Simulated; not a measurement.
With PBE+D3(BJ) (plane waves, PAW), Pb in the fcc (Cu type) structure (Fm-3m) relaxes to a = 4.959 Å. Pb has 12 nearest neighbours from 3.51 Å (cuboctahedral).

Electronic character: metallic (no gap).

Measured, for comparison: a (Å) 4.902 [static lattice; 0 K; as given in Gábor I. Csonka, John P. Perdew, Adrienn Ruzsinszky et al., Physical Review B (2009), arXiv:0903.4037] against 4.959. The calculation is for a static lattice.

The PBE+D3(BJ) relaxation kept the symmetry of its start. The pairwise dispersion correction was not fitted to metals. Spin–orbit coupling is left out wherever it is not named.

Potentials: the earlier of the program's two PAW sets.
